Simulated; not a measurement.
Chalcopyrite CuGaS2, treated with PBE (PAW).

Settings: plane-wave cutoff 520 eV, 10×10×10 k mesh, Fermi–Dirac smearing 0.01 eV, no spin polarisation, scalar-relativistic PAW data made under PBE.

The cell is scaled about its equilibrium volume (c/a stays at 1.982):

Shape and atoms are relaxed at each volume.

```
V (Å³/atom)  P (GPa)  direct gap at Γ (eV)
-----------  -------  --------------------
18.410          3.39                 0.852
18.793          1.60                 0.748
19.177          0.00                 0.649
19.560         -1.43                 0.555
19.944         -2.69                 0.466
```

A straight line through the gaps at Γ against ln V gives a volume deformation potential dE_g(Γ)/d ln V of -4.8 eV: the gap at Γ widens under compression.

Measured, for comparison: band gap 2.5 eV (temperature not stated, no zero-point or thermal correction, direct or pseudo-direct at Γ; as tabulated in Ghosh et al. (2024), arXiv:2401.16805).

Spin–orbit coupling is not included.

The program is a code for electronic structure.
